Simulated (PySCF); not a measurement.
**C3H3 (propargyl radical): levels of theory compared**

We compute a comparison of 6 runs (U-r2SCAN/def2-SVPD, U-wB97M-V/def2-SVPD, UB3LYP/def2-SVPD, UBHLYP/def2-SVPD, UPBE/def2-SVPD, UTPSS/def2-SVPD) of C3H3 (propargyl radical). Input form: a Python script.

Program for the calculation: PySCF 2.14.0.

3 further runs of the same task are left out: 3 set aside as unsound or not needed.

**What is known from experiment.**

Propargyl radical, C₃H₃: measured properties of the free and matrix-isolated molecule

Propargyl, H₂C–C≡CH, is a planar, resonance-stabilized radical whose unpaired electron is shared between the CH₂ carbon and the terminal acetylenic carbon. Its nearly linear carbon chain makes it a near-prolate top with one large and two small, nearly equal rotational constants.

For the gas-phase ground vibrational state, a combined fit to laboratory and interstellar rotational lines gives B = 9523.6746 ± 0.0041 MHz and C = 9206.8776 ± 0.0041 MHz (3σ) [1]. Earlier high-resolution infrared work gave A = 9.60847 ± 0.00018 cm⁻¹ and (B+C)/2 = 0.312386 ± 0.000012 cm⁻¹ (1σ), as quoted in [2]; the latter agrees with the rotational fit within its uncertainty.

The rotational fit also shows hyperfine coupling at both ends of the chain. The Fermi contact constants are −54.20 ± 0.12 MHz for the two equivalent methylenic hydrogens and −36.322 ± 0.025 MHz for the acetylenic one [1]. The dipolar components are T_aa = 17.400 ± 0.026 and T_bb = −17.220 ± 0.038 MHz for the acetylenic hydrogen, and T_aa = −14.122 ± 0.020 MHz for the methylenic ones (all 3σ) [1].

The dipole moment is small: Stark spectra in superfluid helium droplets, fitted with a rotational temperature of 0.37 K, give −0.150 ± 0.005 D, the magnitude being measured and the sign taken from ab initio calculation [2]. The equal magnitude adopted from earlier work in [1] appears to be the same determination.

The acetylenic C–H stretch has its band origin at 3322.292 ± 0.010 cm⁻¹ in the gas phase, quoted from earlier work, and at 3322.15 ± 0.01 cm⁻¹ in helium droplets [2]. In an argon matrix at 4 K, a band at 3309 cm⁻¹ is assigned to propargyl formed by pyrolysis of 2-cyclopentenone [4]; its lower position is probably a matrix shift. Earlier rare-gas matrix work also identified bands at 484 and 686 cm⁻¹ [2]. A harmonic calculation should place the C–H stretch roughly 130 cm⁻¹ above the observed fundamental.

The adiabatic ionization energy is 8.70 eV, from a strong band in the mass-selected threshold photoelectron spectrum of pyrolysis products, assigned with the help of a Franck–Condon simulation [3].

Sources

[1] "Detection of the propargyl radical at lambda 3 mm" (2021, arXiv:2112.05370)
[2] "Free Radicals in Superfluid Liquid Helium Nanodroplets: A Pyrolysis Source for the Production of Propargyl Radical" (2006, arXiv:physics/0608086)
[3] "Decomposition of Picolyl Radicals at High Temperature: A Mass Selective Threshold Photoelectron Spectroscopy Study" (2019, doi:10.1002/chem.201903937)
[4] "Thermal Decomposition of 2-Cyclopentenone" (2024, doi:10.1021/acs.jpca.4c05532)

The runs below aren't set against these values.

### Step 1. The structure to begin with

C3H3: 6 atoms, total charge 0, spin state doublet. As SMILES, `[CH]=C=C`. The shape is that of a PBE0-D4/def2-TZVP optimisation.

Bond lengths: C1–C2 1.221 Å, C2–C3 1.363 Å, C1–H4 1.064 Å, C3–H5 1.083 Å, C3–H6 1.083 Å. Angles: C1–C2–C3 180.0°, C2–C1–H4 180.0°, C2–C3–H5 120.7°, C2–C3–H6 120.7°, H5–C3–H6 118.5°.

### Step 2. The energy at U-r2SCAN/def2-SVPD (run 1)

Input file run.py:

```python
from pyscf import gto, dft

system = gto.Mole()
system.atom = [
    ('C', (-1.297370, -0.372050, -0.660670)),
    ('C', (-0.243330, -0.069800, -0.124030)),
    ('C', (0.933680, 0.267820, 0.475340)),
    ('H', (-2.216040, -0.635710, -1.128070)),
    ('H', (1.865050, 0.234380, -0.075790)),
    ('H', (0.958010, 0.575350, 1.513210)),
]
system.verbose = 3
system.spin = 1
system.basis = 'def2-svpd'
system.max_memory = 1860
system.build()

myscf = dft.UKS(system, xc='r2scan')
myscf.grids.level = 5
myscf.conv_tol = 1e-10
myscf.kernel()
if not myscf.converged:
    myscf = myscf.newton().run(myscf.mo_coeff, myscf.mo_occ)

e_final = myscf.e_tot
print('Final energy', e_final)
```

Command:

```bash
$ OMP_NUM_THREADS=1 python run.py
```

Log:

```text
WARN: HOMO -0.224586488941652 >= LUMO -0.224586488941653

converged SCF energy = -115.845729698054  <S^2> = 0.78303109  2S+1 = 2.0327627
Final energy -115.8457296980543
```

Run time: 59 s. Hardware: 1 thread of Arm Neoverse V2, shared host; peak memory 0.51 GiB.

### Step 3. The energy at U-wB97M-V/def2-SVPD (run 2)

Input file run.py:

```python
from pyscf import gto, dft

molecule = gto.Mole()
molecule.atom = '''
C     -1.297370    -0.372050    -0.660670
C     -0.243330    -0.069800    -0.124030
C      0.933680     0.267820     0.475340
H     -2.216040    -0.635710    -1.128070
H      1.865050     0.234380    -0.075790
H      0.958010     0.575350     1.513210
'''
molecule.verbose = 4
molecule.max_memory = 1860
molecule.spin = 1
molecule.basis = 'def2-svpd'
molecule.build()

ks = dft.UKS(molecule, xc='wb97m-v')
ks.nlcgrids.level = 1
ks.grids.level = 5
ks.conv_tol = 1e-10
ks.kernel()
if not ks.converged:
    ks = ks.newton().run(ks.mo_coeff, ks.mo_occ)

etot = ks.e_tot
print(f'total energy: {etot:.8f} hartree')
```

Command:

```bash
$ OMP_NUM_THREADS=1 python run.py
```

Log:

```text
PySCF version 2.14.0

[... 65 lines left out ...]
WARN: HOMO -0.16746241442624 >= LUMO -0.167462414426239
[... 58 lines left out ...]
converged SCF energy = -115.857690335796  <S^2> = 0.77476721  2S+1 = 2.0246157
total energy: -115.85769034 hartree
```

Run time: 85 s. Hardware: 1 thread of Arm Neoverse V2, shared host; peak memory 0.51 GiB.

Runs 3 to 4 aren't shown in full; the table further down has their settings and results.

### Step 4. The energy at UPBE/def2-SVPD (run 5)

Input file calc.py:

```python
from pyscf import gto, dft

mol = gto.M(
    atom='''
C   -1.297370  -0.372050  -0.660670
C   -0.243330  -0.069800  -0.124030
C    0.933680   0.267820   0.475340
H   -2.216040  -0.635710  -1.128070
H    1.865050   0.234380  -0.075790
H    0.958010   0.575350   1.513210
''',
    basis='def2-svpd',
    charge=0,
    max_memory=1860,
    spin=1,
    verbose=3,
)

mf = dft.UKS(mol, xc='pbe')
mf.grids.level = 5
mf.conv_tol = 1e-10
mf.kernel()
if not mf.converged:
    mf = mf.newton().run(mf.mo_coeff, mf.mo_occ)

etot = mf.e_tot
print('E = %.10f Eh' % etot)
```

Command:

```bash
$ OMP_NUM_THREADS=1 python calc.py
```

Log:

```text
converged SCF energy = -115.762397714532  <S^2> = 0.76168859  2S+1 = 2.0116546
E = -115.7623977145 Eh
```

Wall time 20 s (1 thread of Arm Neoverse V2, shared host); peak memory 0.44 GiB.

### Step 5. The energy at UTPSS/def2-SVPD (run 6)

Input file input.py:

```python
# propargyl radical
from pyscf import gto, dft

molecule = gto.Mole()
molecule.atom = '''
C       -1.297370      -0.372050      -0.660670
C       -0.243330      -0.069800      -0.124030
C        0.933680       0.267820       0.475340
H       -2.216040      -0.635710      -1.128070
H        1.865050       0.234380      -0.075790
H        0.958010       0.575350       1.513210
'''
molecule.spin = 1
molecule.verbose = 3
molecule.max_memory = 1860
molecule.basis = 'def2-svpd'
molecule.charge = 0
molecule.build()

calc0 = dft.UKS(molecule)
calc0.xc = 'tpss'
calc0.grids.level = 5
calc0.conv_tol = 1e-10
calc0.kernel()
if not calc0.converged:
    calc0 = calc0.newton().run(calc0.mo_coeff, calc0.mo_occ)

energy = calc0.e_tot
print(f'total energy: {energy:.8f} hartree')
```

Command:

```bash
$ OMP_NUM_THREADS=1 python input.py
```

Log:

```text
converged SCF energy = -115.945550374866  <S^2> = 0.76810234  2S+1 = 2.0180212
total energy: -115.94555037 hartree
```

Run time: 54 s. Hardware: 1 thread of Arm Neoverse V2, shared host; peak memory 0.51 GiB.

### Step 6. All runs side by side

```
run                level  nlc grid  energy (Eh)  dipole moment (D)  HOMO energy (eV)  LUMO energy (eV)  wall time
  1   U-r2SCAN/def2-SVPD         –  -115.845730               0.15             -5.55             -2.93       59 s
  2  U-wB97M-V/def2-SVPD         1  -115.857690               0.09             -8.30             -0.55       85 s
  3     UB3LYP/def2-SVPD         –  -115.924581               0.09             -6.05             -2.79       21 s
  4     UBHLYP/def2-SVPD         –  -115.846348               0.12             -7.45             -1.28       22 s
  5       UPBE/def2-SVPD         –  -115.762398               0.09             -5.11             -3.57       20 s
  6      UTPSS/def2-SVPD         –  -115.945550               0.08             -5.16             -3.25       54 s
```

### Step 7. What came out

| quantity | value |
| --- | --- |
| run 6: total energy | -115.94555 Eh |
| run 6: dipole moment | 0.08 D |
| run 6: HOMO energy (highest over α and β) | -5.16 eV |
| run 6: LUMO energy (lowest over α and β) | -3.25 eV |
| run 6: ⟨S²⟩ | 0.768 |

In words: The dipole moment (its size) runs from 0.08 D (UTPSS/def2-SVPD) to 0.15 D (U-r2SCAN/def2-SVPD). Totals of different functionals can't be ranked against each other. All runs together took 4.3 min, the longest 85 s.
